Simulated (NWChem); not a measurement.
# A workflow on CO (carbon monoxide)

Wanted: a geometry optimisation (BLYP-D3(BJ)/6-311+G*), then the harmonic vibrations, then the vertical excitations (TDA-BLYP-D3(BJ)/6-311+G*) of CO (carbon monoxide). 

The results are computed with NWChem 7.3.0.

1 further run of the same task is left out (set aside as unsound or not needed).

**Measured values to compare with.**

NIST CCCBDB quotes, for the gas: dipole moment 0.11 D.

The runs below are set against these values where they give the same quantity.

## (1) The structure to begin with

CO has 2 atoms, charge 0, and is taken as a singlet. As SMILES, `[C-]#[O+]`. Geometry: relaxed at PBE0-D4/def2-TZVP. The run starts from this shape.

Bond lengths: C1–O2 1.123 Å.

## (2) A geometry optimisation at BLYP-D3(BJ)/6-311+G(d) (run 1)

co.nw

```
start co
title "CO BLYP"
memory stack 880 mb heap 220 mb global 1100 mb
charge 0

geometry units angstroms noautoz
 C        0.479900      -0.155100       0.247200
 O       -0.479900       0.155100      -0.247200
end

basis spherical
 * library 6-311+G*
end

dft
 xc becke88 lyp
 disp vdw 4
 grid fine
 direct
 print low
end

driver
 maxiter 30
end

task dft optimize
```

Command:

```bash
nwchem co.nw > co.out
```

What it wrote:

```text
[...]
 Group name             C4v
[...]
 d= 0,ls=0.0,diis     1   -113.2762322421 -1.36D+02  2.13D-02  6.87D-01     0.1
[...]
         Total DFT energy =     -113.336959126181
[...]
@    0    -113.33695913  0.0D+00  0.03788  0.02187  0.00000  0.00000      0.7
[...]
         Total DFT energy =     -113.337022428672
[...]
         Total DFT energy =     -113.337530512236
[...]
@    1    -113.33753051 -5.7D-04  0.00064  0.00037  0.00905  0.01568      1.6
[...]
 d= 0,ls=0.0,diis     2   -113.3375306644 -2.92D-08  6.67D-06  2.92D-07     1.7
         Total DFT energy =     -113.337530664357
      One electron energy =     -197.891936033361
           Coulomb energy =       76.145209217073
    Exchange-Corr. energy =      -13.877854538385
 Nuclear repulsion energy =       22.287948819284
    Dispersion correction =       -0.000898128969
[...]
         Total DFT energy =   -113.337530664357
                         DFT ENERGY GRADIENTS
    atom               coordinates                        gradient
                 x          y          z           x          y          z
   1 C       0.000000   0.000000   1.228443    0.000000   0.000000   0.000093
   2 O       0.000000   0.000000  -0.925187    0.000000   0.000000  -0.000093
[...]
@    2    -113.33753066 -1.5D-07  0.00009  0.00005  0.00015  0.00026      2.1
[...]
      Optimization converged
[...]
@    2    -113.33753066 -1.5D-07  0.00009  0.00005  0.00015  0.00026      2.1
[...]
```

It took 2.6 s on 1 thread of AMD EPYC 9R45 (Zen 5), shared host; peak memory 0.11 GiB.

Steps, from the record of the run:

```csv
step,energy from the first frame kept (eV)
0,0.0000
1,-0.0155
2,-0.0156
```

After the run. Bond lengths: C1–O2 1.140 Å.

## (3) Vibrational wavenumbers at BLYP-D3(BJ)/6-311+G(d) (run 2)

co2.nw

```
restart co
title "CO frequencies"
memory stack 880 mb heap 220 mb global 1100 mb

dft
xc becke88 lyp
disp vdw 4
grid fine
direct
print low
end

task dft frequencies
```

Command:

```bash
nwchem co2.nw > co2.out
```

What it wrote:

```text
[...]
 d= 0,ls=0.0,diis     1   -113.3375306437 -1.36D+02  1.72D-05  4.07D-07     0.1
[...]
 d= 0,ls=0.0,diis     4   -113.3375306798 -9.03D-11  1.79D-08  3.27D-12     0.4
         Total DFT energy =     -113.337530679826
      One electron energy =     -197.890722264437
           Coulomb energy =       76.143832309534
    Exchange-Corr. energy =      -13.877691415238
 Nuclear repulsion energy =       22.287948819284
    Dispersion correction =       -0.000898128969
[...]
 Normal Eigenvalue ||           Projected Infra Red Intensities
  Mode   [cm**-1]  || [atomic units] [(debye/angs)**2] [(KM/mol)] [arbitrary]
 ------ ---------- || -------------- ----------------- ---------- -----------
    1        0.000 ||    0.000049           0.001         0.048       0.039
    2        0.000 ||    0.000049           0.001         0.048       0.039
    3        0.000 ||    0.000037           0.001         0.036       0.029
    4        0.000 ||    0.000037           0.001         0.036       0.029
    5        0.000 ||    0.000000           0.000         0.000       0.000
    6     2112.306 ||    0.075413           1.740        73.516      59.863
 ----------------------------------------------------------------------------
[...]
```

It took 5.4 s on 1 thread of AMD EPYC 9R45 (Zen 5), shared host; peak memory 0.13 GiB.

## (4) The vertical excitations at TDA-BLYP-D3(BJ)/6-311+G(d) (run 3)

co.xyz

```xyz
2
CO
C      0.000000     0.000000     0.650064
O      0.000000     0.000000    -0.489588
```

co.nw

```
START co
TITLE "CO"
memory stack 880 mb heap 220 mb global 1100 mb
GEOMETRY units angstrom noautosym noautoz
  load co.xyz
END
BASIS spherical
  * library 6-311+G*
END
DFT
  xc becke88 lyp
  disp vdw 4
  grid fine
  direct
  print medium
END
TDDFT
  cis
  nroots 5
  notriplet
END
TASK tddft energy
```

Command:

```bash
nwchem co.nw > co.out
```

What it wrote:

```text
[...]
          Wavefunction type:  closed shell.
          No. of atoms     :     2
          No. of electrons :    14
[...]
          Charge           :     0
          Spin multiplicity:     1
[...]
          AO basis - number of functions:    44
[...]
              XC Information
              --------------
                    Becke 1988 Exchange Functional  1.000
              Lee-Yang-Parr Correlation Functional  1.000
[...]
 d= 0,ls=0.0,diis     1   -113.2725002354 -1.36D+02  2.26D-02  7.15D-01     0.1
[...]
 d= 0,ls=0.0,diis     7   -113.3375306553 -1.45D-07  8.03D-06  4.82D-08     0.6
         Total DFT energy =     -113.337530655304
      One electron energy =     -197.890512780587
           Coulomb energy =       76.143596273755
    Exchange-Corr. energy =      -13.877667036117
 Nuclear repulsion energy =       22.287951016613
    Dispersion correction =       -0.000898128969
[...]
  Root   1 singlet a              0.307388150 a.u.                8.3645 eV
[...]
     Dipole Oscillator Strength                    0.1202333899
[...]
     Total Oscillator Strength                     0.1202387884
[...]
  Root   2 singlet a              0.307388159 a.u.                8.3645 eV
[...]
  Root   3 singlet a              0.351921631 a.u.                9.5763 eV
[...]
  Root   4 singlet a              0.359713157 a.u.                9.7883 eV
[...]
     Dipole Oscillator Strength                    0.0208706633
[...]
     Total Oscillator Strength                     0.0208708758
[...]
  Root   5 singlet a              0.361368207 a.u.                9.8333 eV
[...]
     Dipole Oscillator Strength                    0.0000000000
[...]
     Total Oscillator Strength                     0.0000000313
[...]
```

Run time: 2.8 s. Hardware: 1 thread of AMD EPYC 9R45 (Zen 5), shared host; peak memory 0.11 GiB.

The roots found:

```csv
excited state,energy (eV),strength,label
1,8.364,0.1202,singlet a
2,8.364,0.1202,singlet a
3,9.576,0.0000,singlet a
4,9.788,0.0209,singlet a
5,9.833,0.0000,singlet a
```

## (5) Summary of results

| quantity | value |
| --- | --- |
| run 1, BLYP-D3(BJ)/6-311+G*: total energy at the end | -113.33753 Eh |
| run 1, BLYP-D3(BJ)/6-311+G*: bond length | 1.140 Å |
| run 1, BLYP-D3(BJ)/6-311+G*: dispersion energy | -2.36 kJ/mol |
| run 2, BLYP-D3(BJ)/6-311+G*: harmonic wavenumber | 2112 cm⁻¹ |
| run 2, BLYP-D3(BJ)/6-311+G*: zero-point energy | 12.6 kJ/mol |
| run 2, BLYP-D3(BJ)/6-311+G*: ideal-gas entropy at 298.15 K (symmetry number 1 as used) | 47.2 cal/(mol K) |
| run 3, TDA-BLYP-D3(BJ)/6-311+G*: ground-state or mean-field energy | -113.33753 Eh |
| run 3, TDA-BLYP-D3(BJ)/6-311+G*: dipole moment (of the density that the program reports) | 0.13 D |
| run 3, TDA-BLYP-D3(BJ)/6-311+G*: HOMO energy (BLYP Kohn–Sham orbitals) | -9.05 eV |
| run 3, TDA-BLYP-D3(BJ)/6-311+G*: LUMO energy (BLYP Kohn–Sham orbitals) | -2.09 eV |
| run 3, TDA-BLYP-D3(BJ)/6-311+G*: HOMO–LUMO gap (BLYP Kohn–Sham orbitals) | 6.96 eV |
| run 3, TDA-BLYP-D3(BJ)/6-311+G*: dispersion energy | -2.36 kJ/mol |
| run 3, TDA-BLYP-D3(BJ)/6-311+G*: lowest singlet excitation energy | 8.36 eV |

The optimisation (run 1, BLYP-D3(BJ)/6-311+G*) took 3 steps and changed the energy by -0.016 eV. The one mode (run 2, BLYP-D3(BJ)/6-311+G*) is real, so the shape is a minimum at this level. The brightest of the 5 transitions from the ground state lies at 8.36 eV (148 nm, f = 0.240, degenerate roots summed). Roots above 9.0 eV lie over the negative of the HOMO energy, where those of Rydberg kind are poorly described; valence roots are less touched. At TDA-BLYP-D3(BJ)/6-311+G*: Experiment gives 0.11 D for the dipole moment (NIST CCCBDB), so the computed value is 0.02 D (19 %) too high.
